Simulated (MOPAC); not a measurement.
**C2H2Cl2 (cis-1,2-Dichloroethene): MNDO**

What is the adiabatic ionisation energy of C2H2Cl2 (cis-1,2-Dichloroethene) at MNDO? 

The results are computed with MOPAC 23.2.5.

10 further runs of the same task are left out: 10 set aside as unsound or not needed.

**Experimental background.**

NIST CCCBDB quotes, for the gas: dipole moment 1.9 D.

CRC Handbook of Chemistry and Physics quotes, for the gas at 298.15 K: heat of formation 1.1 kcal/mol.

How close the calculation comes is told below.

## (1) The system as given

The species is C2H2Cl2 (6 atoms), meant as a singlet with charge 0. As SMILES, `Cl/C=C\Cl`. All atoms were displaced at random from a relaxed shape. The run starts from this shape.

Bond lengths: Cl1–C2 1.723 Å, C2–C3 1.342 Å, C3–Cl4 1.719 Å, C2–H5 1.086 Å, C3–H6 1.070 Å. Angles: Cl1–C2–C3 124.7°, C2–C3–Cl4 122.7°, Cl1–C2–H5 113.4°, C3–C2–H5 121.7°, C2–C3–H6 121.0°, Cl4–C3–H6 116.2°.

## (2) A geometry optimisation at MNDO

File input.mop:

```
DISP GRADIENTS GNORM=0.02 CYCLES=300 PRECISE MNDO AUX(PRECISION=9) THREADS=1


Cl     0.712225    -1.881324    -0.478511
C      0.659035    -0.212659    -0.050817
C     -0.466604     0.499348     0.112834
Cl    -2.031589    -0.167387    -0.137790
H      1.639018     0.218220     0.130478
H     -0.429830     1.540370     0.355302
```

The run is started by

```console
mopac input.mop
```

input.out:

```text
MOPAC v23.2.5
MNDO CALCULATION RESULTS
[...]
 *  GNORM      - EXIT WHEN GRADIENT NORM DROPS BELOW 0.020
[...]
           Empirical Formula: C2 H2 Cl2  =     6 atoms
      MOLECULAR POINT GROUP   :   C2v
[...]
 CYCLE:     1 TIME:   0.004 TIME LEFT:  2.00D  GRAD.:    44.408 HEAT: -1.537454
[...]
 CYCLE:    21 TIME:   0.004 TIME LEFT:  2.00D  GRAD.:     0.014 HEAT: -2.673216
[...]
     SCF FIELD WAS ACHIEVED
[...]
                              SUM =         -2.67322 KCAL/MOL = FINAL HEAT OF FORMATION
          TOTAL ENERGY            =       -993.01897 EV
          ELECTRONIC ENERGY       =      -2276.22908 EV
          CORE-CORE REPULSION     =       1283.21011 EV
          COSMO AREA              =        111.63 SQUARE ANGSTROMS
          COSMO VOLUME            =         97.78 CUBIC ANGSTROMS
          GRADIENT NORM           =          0.01448          =       0.00591 PER ATOM
          IONIZATION POTENTIAL    =         10.495906 EV
          HOMO LUMO ENERGIES (EV) =        -10.496 -0.016
          NO. OF FILLED LEVELS    =         12
          MOLECULAR WEIGHT        =         96.9438         POINT GROUP:  C2v
[...]
                             CARTESIAN COORDINATES
   1   Cl        0.758437896    -1.902854501    -0.482110351
   2    C        0.664533140    -0.220215306    -0.042662193
   3    C       -0.464437218     0.485053907     0.097631315
   4   Cl       -2.077340847    -0.131318047    -0.130004620
   5    H        1.653309328     0.209649469     0.110457219
   6    H       -0.473315670     1.538144313     0.374825868
           Empirical Formula: C2 H2 Cl2  =     6 atoms
      MOLECULAR POINT GROUP   :   C2v
[...]
              NET ATOMIC CHARGES AND DIPOLE CONTRIBUTIONS
  ATOM NO.   TYPE          CHARGE      No. of ELECS.   s-Pop       p-Pop
    1         Cl          -0.090486        7.0905     1.98159     5.10890
    2          C          -0.003833        4.0038     1.22964     2.77419
    3          C          -0.003835        4.0038     1.22964     2.77419
    4         Cl          -0.090482        7.0905     1.98159     5.10889
    5          H           0.094315        0.9057     0.90568
    6          H           0.094320        0.9057     0.90568
 DIPOLE           X         Y         Z       TOTAL
 POINT-CHG.     1.104     1.671     0.485     2.061
 HYBRID         0.031     0.048     0.014     0.059
 SUM            1.135     1.719     0.499     2.119
[...]
 * JOB ENDED NORMALLY *
[...]
```

It took 0.1 s on 1 thread of AMD EPYC 7R13 (Zen 3), shared host.

Steps, from the record of the run:

```csv
step,energy from the first frame kept (eV),largest force (eV/Å)
0,0.0000,1.1208
1,-0.0194,0.9887
2,-0.0333,0.5493
3,-0.0392,0.3367
4,-0.0439,0.3850
5,-0.0462,0.4280
6,-0.0478,0.2476
7,-0.0485,0.1075
8,-0.0488,0.0450
9,-0.0490,0.0341
10,-0.0491,0.0312
11,-0.0492,0.0222
12,-0.0492,0.0211
13,-0.0492,0.0128
14,-0.0492,0.0046
15,-0.0493,0.0024
16,-0.0493,0.0017
17,-0.0493,0.0013
18,-0.0493,0.0008
19,-0.0493,0.0006
20,-0.0493,0.0004
```

After the run. Bond lengths: Cl1–C2 1.742 Å, C2–C3 1.339 Å, C3–Cl4 1.742 Å, C2–H5 1.089 Å, C3–H6 1.089 Å. Angles: Cl1–C2–C3 125.5°, C2–C3–Cl4 125.5°, Cl1–C2–H5 111.6°, C3–C2–H5 122.9°, C2–C3–H6 122.9°, Cl4–C3–H6 111.6°.

## (3) The doublet cation: a structure relaxation at MNDO

File run.mop:

```
GNORM=0.05 CYCLES=300 DISP CHARGE=1 MNDO AUX(PRECISION=6) THREADS=1


Cl     0.758438 1    -1.902855 1    -0.482110 1
C      0.664533 1    -0.220215 1    -0.042662 1
C     -0.464437 1     0.485054 1     0.097631 1
Cl    -2.077341 1    -0.131318 1    -0.130005 1
H      1.653309 1     0.209649 1     0.110457 1
H     -0.473316 1     1.538144 1     0.374826 1
```

The run is started by

```console
mopac run.mop
```

run.out:

```text
MOPAC v23.2.5
MNDO CALCULATION RESULTS
[...]
 *  GNORM      - EXIT WHEN GRADIENT NORM DROPS BELOW 0.050
[...]
           Empirical Formula: C2 H2 Cl2  =     6 atoms
      MOLECULAR POINT GROUP   :   C2v
[...]
 CYCLE:     1 TIME:   0.004 TIME LEFT:  2.00D  GRAD.:   201.775 HEAT:  232.0881
[...]
 CYCLE:    18 TIME:   0.004 TIME LEFT:  2.00D  GRAD.:     0.040 HEAT:  225.3461
[...]
     SCF FIELD WAS ACHIEVED
[...]
                              SUM =        225.34613 KCAL/MOL = FINAL HEAT OF FORMATION
          TOTAL ENERGY            =       -983.13111 EV
          ELECTRONIC ENERGY       =      -2265.23880 EV
          CORE-CORE REPULSION     =       1282.10768 EV
          COSMO AREA              =        111.23 SQUARE ANGSTROMS
          COSMO VOLUME            =         97.42 CUBIC ANGSTROMS
          GRADIENT NORM           =          0.03978          =       0.01624 PER ATOM
          IONIZATION POTENTIAL    =         17.035595 EV
          ALPHA SOMO LUMO (EV)    =        -17.036 -7.871
          BETA  SOMO LUMO (EV)    =        -18.641 -9.238
          NO. OF ALPHA ELECTRONS  =         12
          NO. OF BETA  ELECTRONS  =         11
          MOLECULAR WEIGHT        =         96.9438         POINT GROUP:  C2v
[...]
                             CARTESIAN COORDINATES
   1   Cl        0.764707611    -1.896541881    -0.480490080
   2    C        0.690471137    -0.260460261    -0.051979510
   3    C       -0.512641248     0.491208213     0.097170220
   4   Cl       -2.074089421    -0.122893909    -0.127486811
   5    H        1.658830085     0.227512858     0.116308288
   6    H       -0.458441548     1.550560817     0.378187597
           Empirical Formula: C2 H2 Cl2  =     6 atoms
      MOLECULAR POINT GROUP   :   C2v
[...]
              NET ATOMIC CHARGES AND DIPOLE CONTRIBUTIONS
  ATOM NO.   TYPE          CHARGE      No. of ELECS.   s-Pop       p-Pop
    1         Cl           0.164494        6.8355     1.98342     4.85209
    2          C           0.175353        3.8246     1.28478     2.53986
    3          C           0.175301        3.8247     1.28477     2.53993
    4         Cl           0.164561        6.8354     1.98341     4.85203
    5          H           0.160161        0.8398     0.83984
    6          H           0.160129        0.8399     0.83987
 DIPOLE           X         Y         Z       TOTAL
 POINT-CHG.     2.172     3.287     0.954     4.054
 HYBRID         0.067     0.101     0.029     0.125
 SUM            2.239     3.389     0.984     4.179
[...]
                    (S**2)  =    0.752384
[...]
 * JOB ENDED NORMALLY *
[...]
```

Wall time 0.1 s (1 thread of AMD EPYC 7R13 (Zen 3), shared host).

Step by step:

```csv
step,energy from the first frame kept (eV),largest force (eV/Å)
0,0.0000,5.9957
1,-0.2192,2.7310
2,-0.2352,2.3286
3,-0.2526,1.5566
4,-0.2900,0.3156
5,-0.2909,0.2695
6,-0.2919,0.1168
7,-0.2918,0.1336
8,-0.2921,0.0338
9,-0.2922,0.0325
10,-0.2923,0.0229
11,-0.2923,0.0196
12,-0.2923,0.0102
13,-0.2923,0.0076
14,-0.2924,0.0044
15,-0.2924,0.0030
16,-0.2924,0.0012
17,-0.2924,0.0009
```

After the run. Bond lengths: Cl1–C2 1.693 Å, C2–C3 1.426 Å, C3–Cl4 1.693 Å, C2–H5 1.097 Å, C3–H6 1.097 Å. Angles: Cl1–C2–C3 124.9°, C2–C3–Cl4 125.0°, Cl1–C2–H5 115.5°, C3–C2–H5 119.6°, C2–C3–H6 119.6°, Cl4–C3–H6 115.5°.

## (4) Outcome

Level: MNDO.

| quantity | value |
| --- | --- |
| run 1, MNDO: total energy at the end | -36.49277 Eh |
| run 1, MNDO: dipole moment | 2.12 D |
| run 1, MNDO: HOMO energy | -10.50 eV |
| run 1, MNDO: LUMO energy | -0.02 eV |
| run 1, MNDO: HOMO–LUMO gap | 10.48 eV |
| run 1, MNDO: heat of formation | -2.7 kcal/mol |
| doublet cation: total energy at the end | -36.12940 Eh |
| doublet cation: HOMO energy (over α and β) | -17.04 eV |
| doublet cation: LUMO energy (over α and β) | -9.24 eV |
| doublet cation: heat of formation | 225.3 kcal/mol |
| doublet cation: ⟨S²⟩ | 0.752 |
| adiabatic ionisation energy (to the doublet cation, no zero-point term) | 9.888 eV |

**Reading.** The adiabatic ionisation energy (to the doublet cation, no zero-point term) is 9.89 eV (228 kcal/mol). The optimisation (run 1, MNDO) took 20 steps and changed the energy by -0.049 eV. Experiment gives 1.90 D for the dipole moment (NIST CCCBDB), so the computed value is 0.22 D (12 %) too high. The measured heat of formation at 298 K is 1.1 kcal/mol (CRC Handbook of Chemistry and Physics); the method is off by -3.8 kcal/mol. The optimisation (doublet cation) took 17 steps and changed the energy by -0.292 eV.
